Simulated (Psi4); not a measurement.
# CH4O (methanol) at M06-2X/def2-TZVP

What is the vertical ionisation energy of CH4O (methanol) at M06-2X/def2-TZVP? 

The calculation is run with Psi4 1.11.

**What was measured.**

NIST CCCBDB quotes, for the gas: vertical ionisation energy 10.96 eV; dipole moment 1.7 D.

The runs below are set against these values where they give the same quantity.

### 1 Starting point

The species is CH4O (6 atoms), meant as a singlet with charge 0. As SMILES, `CO`. Geometry: relaxed at PBE0-D4/def2-TZVP.

Bond lengths: C1–O2 1.409 Å, C1–H3 1.090 Å, C1–H4 1.097 Å, C1–H5 1.097 Å, O2–H6 0.959 Å. Angles: C1–O2–H6 108.5°, O2–C1–H3 107.0°, O2–C1–H4 112.4°, O2–C1–H5 112.4°, H3–C1–H4 108.1°, H3–C1–H5 108.1°, H4–C1–H5 108.6°.

### 2 Energy and gradient at M06-2X/def2-TZVP

ch4o.json

```json
{
  "schema_name": "qcschema_input",
  "schema_version": 1,
  "molecule": {
    "schema_name": "qcschema_molecule",
    "schema_version": 2,
    "symbols": ["C", "O", "H", "H", "H", "H"],
    "geometry": [-0.16705179, -0.3919292, -0.52099749, -0.31180481, 0.59809832, 1.94660688, -1.63404618, -1.83001078, -0.68200216, 1.66069132, -1.29181678, -0.90555676, -0.51532831, 1.04766416, -1.97174024, 0.96772875, 1.86799427, 2.13368977],
    "molecular_charge": 0,
    "molecular_multiplicity": 1,
    "fix_symmetry": "c1"
  },
  "driver": "gradient",
  "model": {
    "method": "m06-2x",
    "basis": "def2-TZVP"
  },
  "keywords": {
    "puream": true,
    "e_convergence": 1e-09,
    "d_convergence": 1e-08,
    "scf_type": "pk",
    "dft_radial_points": 99,
    "dft_spherical_points": 590,
    "scf_properties": ["DIPOLE", "QUADRUPOLE", "WIBERG_LOWDIN_INDICES"]
  }
}
```

The run is started by

```
psi4 --qcschema ch4o.json -n 1 --memory 1600MB
```

stdout:

```text
[...]
  Running in c1 symmetry.
[...]
  Nuclear repulsion =   40.458002640286594
[...]
  Multiplicity = 1
[...]
  Nalpha       = 9
  Nbeta        = 9
[...]
    Number of basis functions: 86
[...]
   @RKS iter   1:  -115.57192015652151   -3.72274e-01   6.71834e-03 DIIS/ADIIS
[...]
   @RKS iter  10:  -115.71518359175168   -8.58336e-12   5.89715e-09 DIIS
[...]
    Orbital Energies [Eh]
    ---------------------
    Doubly Occupied:
       1A    -19.621647     2A    -10.576083     3A     -1.144033
       4A     -0.774711     5A     -0.586518     6A     -0.516027
       7A     -0.499493     8A     -0.408120     9A     -0.353261
[...]
  @RKS Final Energy:  -115.71518359175168
   => Energetics <=
    Nuclear Repulsion Energy =             40.4580026402865940
    One-Electron Energy =                -237.2460644095186240
    Two-Electron Energy =                  88.5274397448667543
    DFT Exchange-Correlation Energy =      -7.4545615673864036
    Empirical Dispersion Energy =           0.0000000000000000
    VV10 Nonlocal Energy =                  0.0000000000000000
    Total Energy =                       -115.7151835917516820
[...]
 Multipole Moments:
 ------------------------------------------------------------------------------------
     Multipole            Electronic (a.u.)      Nuclear  (a.u.)        Total (a.u.)
 ------------------------------------------------------------------------------------
 L = 1.  Multiply by 2.5417464519 to convert [e a0] to [Debye]
 Dipole X            :         -0.1864476            0.6406786            0.4542311
 Dipole Y            :          0.6008243           -0.3895885            0.2112358
 Dipole Z            :          1.6978197           -2.1569239           -0.4591042
 Magnitude           :                                                    0.6795021
 L = 2.  Multiply by 1.3450342976 to convert [e a0^2] to [Debye ang]
 Quadrupole XX       :        -16.5823689            7.0921657           -9.4902032
 Quadrupole XY       :         -0.2696988            1.3732467            1.1035479
[...]
  -Total Gradient:
     Atom            X                  Y                   Z
    ------   -----------------  -----------------  -----------------
       1        0.000338597205     0.002304647236     0.004361719451
       2       -0.000195291526    -0.000475380782    -0.000684525715
       3       -0.000873392113    -0.000940784272    -0.000252867465
       4        0.001390984849    -0.000999641747    -0.000916085003
       5       -0.000294303513     0.000812181228    -0.001740184812
       6       -0.000390158008    -0.000734737282    -0.000786969279
[...]
```

The result, in JSON:

```text
{
 "driver": "gradient",
 "model": {
  "method": "m06-2x",
  "basis": "def2-TZVP"
 },
 "success": true,
 "return_result": [0.0003385972049408147, 0.0023046472363449713, 0.004361719450506963, -0.00019529152610245348, -0.00047538078233305, -0.0006845257147113926, -0.0008733921128116495, -0.0009407842724032528, -0.00025286746471613747, 0.001390984849080748, -0.0009996417473017716, -0.0009160850031636747, -0.000294303512538209, 0.0008121812280522112, -0.0017401848123678593, -0.00039015800786153243, -0.0007347372821279174, -0.0007869692785382951],
 "properties": {
  "calcinfo_nbasis": 86,
  "calcinfo_nmo": 86,
  "calcinfo_nalpha": 9,
  "calcinfo_nbeta": 9,
  "calcinfo_natom": 6,
  "nuclear_repulsion_energy": 40.458002640286594,
  "return_energy": -115.71518359175168,
  "return_gradient": [0.0003385972049408147, 0.0023046472363449713, 0.004361719450506963, -0.00019529152610245348, -0.00047538078233305, -0.0006845257147113926, -0.0008733921128116495, -0.0009407842724032528, -0.00025286746471613747, 0.001390984849080748, -0.0009996417473017716, -0.0009160850031636747, -0.000294303512538209, 0.0008121812280522112, -0.0017401848123678593, -0.00039015800786153243, -0.0007347372821279174, -0.0007869692785382951],
  "scf_one_electron_energy": -237.24606440951862,
  "scf_two_electron_energy": 88.52743974486675,
  "scf_xc_energy": -7.454561567386404,
  "scf_dipole_moment": [0.454231054793407, 0.2112357591635795, -0.459104229578132],
  "scf_total_energy": -115.71518359175168,
  "scf_total_gradient": [0.0003385972049408147, 0.0023046472363449713, 0.004361719450506963, -0.00019529152610245348, -0.00047538078233305, -0.0006845257147113926, -0.0008733921128116495, -0.0009407842724032528, -0.00025286746471613747, 0.001390984849080748, -0.0009996417473017716, -0.0009160850031636747, -0.000294303512538209, 0.0008121812280522112, -0.0017401848123678593, -0.00039015800786153243, -0.0007347372821279174, -0.0007869692785382951],
  "scf_iterations": 10
 }
}
```

Run time: 19 s. Hardware: 1 thread of AMD EPYC 9B45 (Zen 5), shared host; peak memory 0.98 GiB.

### 3 The doublet cation

ch4o.xyz

```xyz
6
CH4O
C     -0.088400    -0.207400    -0.275700
O     -0.165000     0.316500     1.030100
H     -0.864700    -0.968400    -0.360900
H      0.878800    -0.683600    -0.479200
H     -0.272700     0.554400    -1.043400
H      0.512100     0.988500     1.129100
```

run.py

```python
import numpy as np
from ase.calculators.psi4 import Psi4
from ase.io import read

a = read('ch4o.xyz')
calc = Psi4(atoms=a, method='m06-2x', basis='def2-TZVP', memory='1600MB', num_threads=1, charge=1, multiplicity=2, label='ch4o', reference='uks')
calc.psi4.set_options({'puream': True, 'e_convergence': 1e-09, 'd_convergence': 1e-08, 'scf_type': 'pk', 'dft_radial_points': 99, 'dft_spherical_points': 590, 'maxiter': 100})
a.calc = calc

forces = a.get_forces()
print(f'energy: {a.get_potential_energy():.6f} eV')
print('forces / eV A^-1')
print(np.round(forces, 5))
```

The run is started by

```
python run.py
```

ch4o.dat, cut to the lines that bear on the results:

```text
[...]
  Running in c1 symmetry.
[...]
  Nuclear repulsion =   40.458002606553038
[...]
  Multiplicity = 2
[...]
  Nalpha       = 9
  Nbeta        = 8
[...]
    Number of basis functions: 86
[...]
   @UKS iter   1:  -115.26195708702420   -6.23114e-02   3.55879e-03 ADIIS/DIIS
[...]
   @UKS iter  13:  -115.30881203869650   -1.32161e-12   2.49844e-09 DIIS
[...]
   @S^2 Observed:                7.551719492E-01
[...]
  @UKS Final Energy:  -115.30881203869650
   => Energetics <=
    Nuclear Repulsion Energy =             40.4580026065530376
    One-Electron Energy =                -230.8975421638069179
    Two-Electron Energy =                  82.3921825894313002
    DFT Exchange-Correlation Energy =      -7.2614550708739189
    Empirical Dispersion Energy =           0.0000000000000000
    VV10 Nonlocal Energy =                  0.0000000000000000
    Total Energy =                       -115.3088120386965016
[...]
 Multipole Moments:
 ------------------------------------------------------------------------------------
     Multipole            Electronic (a.u.)      Nuclear  (a.u.)        Total (a.u.)
 ------------------------------------------------------------------------------------
 L = 1.  Multiply by 2.5417464519 to convert [e a0] to [Debye]
 Dipole X            :         -0.0429890            0.6406786            0.5976896
 Dipole Y            :          0.7125463           -0.3895885            0.3229578
 Dipole Z            :          1.6494005           -2.1569239           -0.5075234
 Magnitude           :                                                    0.8480062
[...]
  -Total Gradient:
     Atom            X                  Y                   Z
    ------   -----------------  -----------------  -----------------
       1        0.034578271951     0.023416136865    -0.019753377716
       2        0.008412108613     0.022802121886     0.033101100682
       3       -0.000496528684    -0.002018030153    -0.003189805395
       4       -0.014623630137    -0.007046224436    -0.001811113025
       5       -0.007919983021    -0.014207979001     0.001477132449
       6       -0.019973026883    -0.022978715206    -0.009838477850
[...]
```

Standard output:

```text
energy: -3137.712596 eV
forces / eV A^-1
[[-1.77809 -1.20411  1.01576]
 [-0.43257 -1.17253 -1.70213]
 [ 0.02553  0.10377  0.16403]
 [ 0.75198  0.36233  0.09313]
 [ 0.40726  0.7306  -0.07596]
 [ 1.02705  1.18161  0.50591]]
```

Run time: 37 s. Hardware: 1 thread of AMD EPYC 9B45 (Zen 5), shared host; peak memory 0.99 GiB.

### 4 Outcome

Level: M06-2X/def2-TZVP.

| quantity | value |
| --- | --- |
| singlet CH4O: total energy | -115.71518 Eh |
| singlet CH4O: dipole moment | 1.73 D |
| singlet CH4O: HOMO energy | -9.61 eV |
| singlet CH4O: LUMO energy | 1.70 eV |
| singlet CH4O: HOMO–LUMO gap | 11.32 eV |
| singlet CH4O: largest force on an atom | 0.254 eV/Å |
| doublet cation: total energy | -115.30881 Eh |
| doublet cation: HOMO energy (highest over α and β) | -19.64 eV |
| doublet cation: LUMO energy (lowest over α and β) | -12.59 eV |
| doublet cation: ⟨S²⟩ | 0.755 |
| doublet cation: largest force on an atom | 2.376 eV/Å |
| vertical ionisation energy (to the doublet cation) | 11.058 eV |

The vertical ionisation energy comes to 11.06 eV (255 kcal/mol). The largest force (singlet CH4O) is 0.25 eV/Å: the shape isn't a stationary point for this species at this level. The negative HOMO energy of the first species, 9.61 eV, lies 1.45 eV below that difference. The measured vertical value is 10.96 eV (NIST CCCBDB): this level is 0.10 eV (0.9 %) too high. At M06-2X/def2-TZVP: Experiment gives 1.70 D for the dipole moment (NIST CCCBDB), so the computed value is 0.03 D (1.6 %) too high.
